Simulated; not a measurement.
**BH₄ (doublet): correlated methods under varied settings at distance B1–H4 along a hydrogen transfer = 1.266 Å**

Aim: run BH₄ (doublet) at one geometry under a spread of methods and options, and see what each costs and gives.

The runs use an electronic-structure code, Gaussian basis; the settings change from run to run.

10 further runs of the same task are left out: 1 that didn't finish, 9 set aside as unsound or not needed.

### Step 1. The geometry

The geometry derives from fragments relaxed apart (PBE0/def2-TZVP) and kept rigid, so it is no stationary point. A hydrogen atom is moved between rigid fragments.

5 atoms, charge 0, spin multiplicity 2.

Atoms are counted from 1 here; the program's logs count them from 0.

Bond lengths: B1–H2 1.193 Å, B1–H3 1.193 Å, B1–H4 1.266 Å. Angles: H2–B1–H3 120.0°, H2–B1–H4 120.0°, H3–B1–H4 120.0°.

### Step 2. NEVPT2(1,5)/6-31G

Input file in.yaml:

```yaml
crystal:
  periodic: [false, false, false]
  atoms:
    - {symbol: B, position_ang: [-0.171232, 0.000000, 0.000000]}
    - {symbol: H, position_ang: [-0.767965, 1.033571, 0.000000]}
    - {symbol: H, position_ang: [-0.767965, -1.033571, 0.000000]}
    - {symbol: H, position_ang: [1.094768, 0.000000, 0.000000]}
    - {symbol: H, position_ang: [2.277768, 0.000000, 0.000000]}
basis:
  gaussian: {orbitals: 6-31G}
magnetization: {spin_polarized: false, initial_magnetization: 1}
correlation: {method: sc_nevpt2, electrons: outside_noble_gas, active_space: {window: {electrons: 1, orbitals: 5}, states: [{multiplicity: 2, weights: [0.5, 1, 0.5]}]}}
accuracy: high
```

The run is started by

```sh
$ dft run in.yaml --threads 1 --pin off --events-out ev --progress --plain --max-ram 2393MiB
```

Standard output:

```text
Functional definition: HF
  name "HF"
  cite "Fock, Z. Phys. 61, 126 (1930) doi:10.1007/BF01340294"
  parent pbe
  exchange = exact_x
  correlation = 0
404 factors; integrals over basis functions are off by at most 3.3e-9 eV
mean field evaluation 1: about -729.5702 eV, gradient 9.6e0 eV
mean field evaluation 2: about -729.5655 eV, gradient 9.5e0 eV
mean field evaluation 4: about -730.4962 eV, gradient 1.2e0 eV
mean field evaluation 8: about -730.5310 eV, gradient 1.1e-2 eV
mean field -730.53102190 eV, -26.8465198831 hartree, gradient 3.2e-8 eV, S^2 0.750000; 0 other end points of the search recorded, 0 dependent functions left out
reference -730.53102190 eV, -26.8465198831 hartree; 5, 4 occupied and 12, 13 virtual orbitals, 404 factors
state -729.57167612 eV, -26.8112645758 hartree
state -727.05670072 eV, -26.7188409349 hartree
state -719.57665917 eV, -26.4439544781 hartree
state -729.57167612 eV, -26.8112645758 hartree; corrected -731.79722893 eV, -26.8930521331 hartree
state -727.05670072 eV, -26.7188409349 hartree; corrected -729.14500241 eV, -26.7955846063 hartree
state -719.57665917 eV, -26.4439544781 hartree; corrected -721.51685870 eV, -26.5152554957 hartree
WARN: 2 active orbitals are nearly empty or full. The corrections depend on them more than the energy does, and are more stable in an active space without them
Total energy: -727.90102311 eV, -26.7498692104 hartree
```

Run time: 0.18 s. Hardware: 1 thread of Arm Neoverse V2, shared host.

From the report: 3 determinants; active occupations (of the averaged states) 0.50, 0.25, 0.25, 0.00, 0.00. The report marks this result as in doubt.

### Step 3. CCSDT(Q)/B on UHF/6-31G

Input file in.yaml:

```yaml
crystal:
  periodic: [false, false, false]
  atoms:
    - {symbol: B, position_ang: [-0.171232, 0.000000, 0.000000]}
    - {symbol: H, position_ang: [-0.767965, 1.033571, 0.000000]}
    - {symbol: H, position_ang: [-0.767965, -1.033571, 0.000000]}
    - {symbol: H, position_ang: [1.094768, 0.000000, 0.000000]}
    - {symbol: H, position_ang: [2.277768, 0.000000, 0.000000]}
basis:
  gaussian: {orbitals: 6-31G}
magnetization: {spin_polarized: true, initial_magnetization: 1}
correlation: {method: ccsdt_q_b, electrons: outside_noble_gas}
scf: {omitted_lower_state_checks: [cluster_reference]}
```

Same command.

Standard output, cut to the lines that bear on the results:

```text
Functional definition: HF
  name "HF"
  cite "Fock, Z. Phys. 61, 126 (1930) doi:10.1007/BF01340294"
  parent pbe
[...]
384 factors; integrals over basis functions are off by at most 2.1e-7 eV
[...]
mean field -730.61994973 eV, -26.8497879205 hartree, gradient 2.2e-6 eV, S^2 0.761307; 0 other end points of the search recorded, 0 dependent functions left out
1 core orbitals not correlated: weight in the atoms' cores, before any rotation towards them, 1.000 or more for the frozen orbitals, at most 0.000 for the correlated occupied ones
reference -730.61994973 eV, -26.8497879205 hartree; 4, 3 occupied and 12, 13 virtual orbitals, 384 factors
second order -1.56399397 eV of doubles, -0.00000000 eV of singles
cycle   1  -1.91646524 eV  change   -3.5e-1 eV  update   4.4e-2
[...]
cycle  12  -2.11082122 eV  change    2.6e-8 eV  update   6.1e-7
perturbative correction -0.00055975 eV, -0.0000205703 hartree
Total energy: -732.73133070 eV, -26.9273797399 hartree
Checks for a lower state left out: cluster_reference
```

It took 1.6 s on 1 thread of Arm Neoverse V2, shared host.

From the report: ⟨S²⟩ of the determinant 0.761 (pure doublet: 0.75); correlation -2.1114 eV; T1 0.009; largest double amplitude 0.05.

### Step 4. CCSDT(Q) on ROHF/6-31G

Edit in.yaml of step 3 so:

```diff
@@ -10,4 +10,4 @@
   gaussian: {orbitals: 6-31G}
-magnetization: {spin_polarized: true, initial_magnetization: 1}
-correlation: {method: ccsdt_q_b, electrons: outside_noble_gas}
-scf: {omitted_lower_state_checks: [cluster_reference]}
+magnetization: {spin_polarized: false, initial_magnetization: 1}
+correlation: {method: ccsdt_q, electrons: all}
+accuracy: high
```

The command is unchanged.

Standard output, cut to the lines that bear on the results:

```text
Functional definition: HF
  name "HF"
  cite "Fock, Z. Phys. 61, 126 (1930) doi:10.1007/BF01340294"
  parent pbe
[...]
404 factors; integrals over basis functions are off by at most 3.3e-9 eV
[...]
mean field -730.53102190 eV, -26.8465198831 hartree, gradient 3.2e-8 eV, S^2 0.750000; 2 other end points of the search recorded, 0 dependent functions left out
determinant -730.53102190 eV, -26.8465198831 hartree, with singles and doubles -732.72531676 eV, -26.9271587319 hartree
determinant -727.16402469 eV, -26.7227850178 hartree, with singles and doubles -730.13399864 eV, -26.8319295476 hartree
reference -730.53102190 eV, -26.8465198831 hartree; 5, 4 occupied and 12, 13 virtual orbitals, 404 factors
second order -1.62605218 eV of doubles, -0.04547757 eV of singles
cycle   1  -2.03267925 eV  change   -3.6e-1 eV  update   4.6e-2
[...]
cycle  20  -2.23094280 eV  change   3.2e-10 eV  update  7.3e-10
perturbative correction -0.00060103 eV, -0.0000220873 hartree
Total energy: -732.76256572 eV, -26.9285276059 hartree
```

It took 2.6 s on 1 thread of Arm Neoverse V2, shared host.

From the report: correlation -2.2315 eV; T1 0.017; largest double amplitude 0.05.

### Step 5. CCSDT on UHF/6-31G*

Edit in.yaml of step 4 so:

```diff
@@ -9,5 +9,6 @@
 basis:
-  gaussian: {orbitals: 6-31G}
-magnetization: {spin_polarized: false, initial_magnetization: 1}
-correlation: {method: ccsdt_q, electrons: all}
+  gaussian: {orbitals: "6-31G*"}
+magnetization: {spin_polarized: true, initial_magnetization: 1}
+correlation: {method: ccsdt, electrons: outside_noble_gas}
 accuracy: high
+output: {forces: true}
```

The command is unchanged.

Standard output, cut to the lines that bear on the results:

```text
Functional definition: HF
  name "HF"
  cite "Fock, Z. Phys. 61, 126 (1930) doi:10.1007/BF01340294"
  parent pbe
[...]
481 factors; integrals over basis functions are off by at most 2.9e-9 eV
[...]
mean field -730.95833246 eV, -26.8622232567 hartree, gradient 2.8e-8 eV, S^2 0.761163; 2 other end points of the search recorded, 0 dependent functions left out
determinant -730.95833246 eV, -26.8622232567 hartree, with singles and doubles -733.60837244 eV, -26.9596104295 hartree
determinant -727.49497973 eV, -26.7349473914 hartree, with singles and doubles -730.94484355 eV, -26.8617275481 hartree
determinant -727.47832653 eV, -26.7343353973 hartree, with singles and doubles -730.95735424 eV, -26.8621873074 hartree
1 core orbitals not correlated: weight in the atoms' cores, before any rotation towards them, 1.000 or more for the frozen orbitals, at most 0.000 for the correlated occupied ones
reference -730.95833246 eV, -26.8622232567 hartree; 4, 3 occupied and 18, 19 virtual orbitals, 481 factors
second order -2.08242535 eV of doubles, -0.00000000 eV of singles
cycle   1  -2.48077014 eV  change   -4.0e-1 eV  update   4.8e-2
[...]
cycle  22  -2.70510885 eV  change   5.7e-10 eV  update  3.7e-10
[...]
Total energy: -733.66344132 eV, -26.9616341734 hartree
Atom 0 at    -0.171232     0.000000     0.000000 Å, force     0.108343     0.000000    -0.000000 eV/Å
Atom 1 at    -0.767965     1.033571     0.000000 Å, force     0.023067     0.123407     0.000000 eV/Å
Atom 2 at    -0.767965    -1.033571     0.000000 Å, force     0.023067    -0.123407     0.000000 eV/Å
Atom 3 at     1.094768     0.000000     0.000000 Å, force    -1.233898    -0.000000    -0.000000 eV/Å
Atom 4 at     2.277768     0.000000     0.000000 Å, force     1.079421     0.000000     0.000000 eV/Å
Dipole moment:    -0.131904     0.000000     0.000000 e Å
```

Run time: 5 s. Hardware: 1 thread of Arm Neoverse V2, shared host.

From the report: ⟨S²⟩ of the determinant 0.761 (pure doublet: 0.75); correlation -2.7051 eV; T1 0.011; largest double amplitude 0.05.

### Step 6. The runs in one table

Where basis and cores are those of an earlier UCCSDTQ/6-31G run (-732.7315 eV), and the state is the same kind, the miss against it is given. † marks a result that the program doubts.

```tsv
level	correlated	functions	energy (eV)	from UCCSDTQ (meV)	time
NEVPT2(1,5)/6-31G (mean of several states) †	outside noble gas	17	-727.9010		0.18 s
CCSDT(Q)/B on UHF/6-31G	outside noble gas	17	-732.7313	0.2	1.6 s
CCSDT(Q) on ROHF/6-31G	all	17	-732.7626		2.6 s
CCSDT on UHF/6-31G*	outside noble gas	23	-733.6634		5 s
```

### Step 7. Results

| quantity | value |
| --- | --- |
| runs | 4 |
| quickest | NEVPT2(1,5)/6-31G (mean of several states) †, 0.18 s |
| slowest | CCSDT on UHF/6-31G*, 5 s |

**Reading.** Total energies in different bases, with other cores or another treatment of relativity can't be set against each other. CCSDT on UHF/6-31G* took 28 times as long as NEVPT2(1,5)/6-31G (mean of several states) †; the jobs differ in more than the method.
